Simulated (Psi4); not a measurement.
# N2 (nitrogen) at CCSD(T)/def2-TZVPPD

What is the vertical ionisation energy of N2 (nitrogen) at CCSD(T)/def2-TZVPPD? 

The calculation is run with Psi4 1.11.

**Experimental background.**

NIST CCCBDB quotes, for the gas: vertical ionisation energy 15.58 eV.

The results are compared with them further down.

**1. The molecule**

The species is N2 (2 atoms), meant as a singlet with charge 0. SMILES: `N#N`. The coordinates come from a PBE0-D4/def2-TZVP relaxation.

Bond lengths: N1–N2 1.090 Å.

**2. The energy at CCSD(T)/def2-TZVPPD**

File job.in:

```
memory 1600 mb

molecule {
  N      0.465500    -0.150300     0.239800
  N     -0.465500     0.150300    -0.239800
  units angstrom
  symmetry c1
}

set basis def2-TZVPPD
set puream true
set e_convergence 1e-09
set d_convergence 1e-08
set scf_type pk
set num_frozen_docc 2

e = energy("ccsd(t)")
```

Command:

```console
psi4 job.in job.out -n 1
```

job.out:

```text
[...]
  Running in c1 symmetry.
[...]
  Nuclear repulsion =   23.798341769446306
[...]
  Multiplicity = 1
[...]
  Nalpha       = 7
  Nbeta        = 7
[...]
    Number of basis functions: 74
[...]
   @RHF iter   1:  -108.98348504601621   -8.87595e-01   1.54476e-03 ADIIS/DIIS
[...]
   @RHF iter   8:  -108.98987512004453   -3.43903e-12   2.90482e-09 DIIS
[...]
    Orbital Energies [Eh]
    ---------------------
    Doubly Occupied:
       1A    -15.681241     2A    -15.677533     3A     -1.477580
       4A     -0.776121     5A     -0.635148     6A     -0.617778
       7A     -0.617778
[...]
  @RHF Final Energy:  -108.98987512004453
   => Energetics <=
    Nuclear Repulsion Energy =             23.7983417694463064
    One-Electron Energy =                -194.6100730687853115
    Two-Electron Energy =                  61.8218561792944854
    Total Energy =                       -108.9898751200445304
[...]
 Multipole Moments:
 ------------------------------------------------------------------------------------
     Multipole            Electronic (a.u.)      Nuclear  (a.u.)        Total (a.u.)
 ------------------------------------------------------------------------------------
 L = 1.  Multiply by 2.5417464519 to convert [e a0] to [Debye]
 Dipole X            :         -0.0000000            0.0000000           -0.0000000
 Dipole Y            :         -0.0000000            0.0000000           -0.0000000
 Dipole Z            :         -0.0000000            0.0000000           -0.0000000
 Magnitude           :                                                    0.0000000
[...]
      * MP2 total energy                      = -109.361252697445465
[...]
      * CCSD total energy                     = -109.360367510349775
[...]
      * CCSD(T) total energy                  = -109.378620658584666
[...]
```

Run time: 11 s. Hardware: 1 thread of Intel Xeon Platinum 8375C at 2.90GHz (Ice Lake), shared host; peak memory 0.51 GiB.

**3. The doublet cation, same level**

File n2.xyz:

```xyz
2
N2
N      0.465500    -0.150300     0.239800
N     -0.465500     0.150300    -0.239800
```

File n2.py:

```python
import psi4

psi4.set_memory('1600 MB')
psi4.set_num_threads(1)
psi4.core.set_output_file('output.dat', False)

with open('n2.xyz') as f:
    atoms = ''.join(f.readlines()[2:])
m = psi4.geometry('1 2\n' + atoms + 'symmetry c1\nno_reorient\nno_com')

psi4.set_options({
    'reference': 'uhf',
    'puream': True,
    'e_convergence': 1e-09,
    'd_convergence': 1e-08,
    'scf_type': 'pk',
    'num_frozen_docc': 2,
    'maxiter': 200,
})

energy_value = psi4.energy("ccsd(t)/def2-TZVPPD")
print(f'total energy {energy_value:.8f} hartree = {energy_value * 27.211386:.5f} eV')
for k, v in sorted(psi4.core.scalar_variables().items()):
    print(f'{k:45s} {v:18.10f}')
```

Command:

```console
python n2.py
```

output.dat:

```text
[...]
  Running in c1 symmetry.
[...]
  Nuclear repulsion =   23.798341769446314
[...]
  Multiplicity = 2
[...]
  Nalpha       = 7
  Nbeta        = 6
[...]
    Number of basis functions: 74
[...]
   @UHF iter   1:  -108.35562138300303   -2.59731e-01   3.93797e-03 DIIS/ADIIS
[...]
   @UHF iter  10:  -108.41395098799455   -5.68434e-13   1.70535e-09 DIIS
[...]
   @S^2 Observed:                7.668017965E-01
[...]
    Orbital Energies [Eh]
    ---------------------
    Alpha Occupied:
       1A    -16.184762     2A    -16.180839     3A     -1.941209
       4A     -1.268774     5A     -1.147656     6A     -1.046209
       7A     -1.046209
    Alpha Virtual:
       8A     -0.243889     9A     -0.243889    10A     -0.097209
      11A     -0.050801    12A      0.068581    13A      0.107895
      14A      0.107895    15A      0.110243    16A      0.110243
      17A      0.149814    18A      0.149814    19A      0.190910
      20A      0.281744    21A      0.281744    22A      0.295930
      23A      0.295930    24A      0.330561    25A      0.345582
[...]
  @UHF Final Energy:  -108.41395098799455
   => Energetics <=
    Nuclear Repulsion Energy =             23.7983417694463135
    One-Electron Energy =                -188.3175762514460985
    Two-Electron Energy =                  56.1052834940052207
    Total Energy =                       -108.4139509879945535
  UHF NO Occupations:
  HONO-2 :    5  A 1.9994842
  HONO-1 :    6  A 1.9924460
[...]
 Multipole Moments:
 ------------------------------------------------------------------------------------
     Multipole            Electronic (a.u.)      Nuclear  (a.u.)        Total (a.u.)
 ------------------------------------------------------------------------------------
 L = 1.  Multiply by 2.5417464519 to convert [e a0] to [Debye]
 Dipole X            :         -0.0000000            0.0000000           -0.0000000
 Dipole Y            :          0.0000000            0.0000000            0.0000000
 Dipole Z            :         -0.0000000            0.0000000           -0.0000000
 Magnitude           :                                                    0.0000000
[...]
      * MP2 total energy                      = -108.796993162430411
[...]
      * CCSD total energy                     = -108.785686422893789
[...]
      * CCSD(T) total energy                     = -108.808363984672908
```

It took 24 s on 1 thread of Intel Xeon Platinum 8375C at 2.90GHz (Ice Lake), shared host; peak memory 0.53 GiB.

**4. Summary of results**

At CCSD(T)/def2-TZVPPD, 2 core orbitals frozen:

| quantity | value |
| --- | --- |
| singlet N2: total energy | -109.37862 Eh |
| singlet N2: HOMO energy (Hartree–Fock orbitals) | -16.81 eV |
| singlet N2: LUMO energy (Hartree–Fock orbitals) | 3.43 eV |
| singlet N2: HOMO–LUMO gap (Hartree–Fock orbitals) | 20.24 eV |
| singlet N2: correlation energy (2 core orbitals frozen) | -388.7 mEh |
| singlet N2: (T) correction | -18.25 mEh |
| singlet N2: T1 diagnostic | 0.013 |
| doublet cation: total energy | -108.80836 Eh |
| doublet cation: HOMO energy (Hartree–Fock orbitals) (highest over α and β) | -28.04 eV |
| doublet cation: LUMO energy (Hartree–Fock orbitals) (lowest over α and β) | -14.21 eV |
| doublet cation: correlation energy (2 core orbitals frozen) | -394.4 mEh |
| doublet cation: (T) correction | -22.68 mEh |
| doublet cation: ⟨S²⟩ of the reference determinant | 0.767 |
| doublet cation: T1 diagnostic | 0.030 |
| vertical ionisation energy (to the doublet cation) | 15.517 eV |

The vertical ionisation energy comes to 15.52 eV (1497 kJ/mol). The measured vertical value is 15.58 eV (NIST CCCBDB): this level is 0.06 eV (0.4 %) too low. The triples (singlet N2) make up 4.7 % of the correlation energy. The triples (doublet cation) make up 5.7 % of the correlation energy.
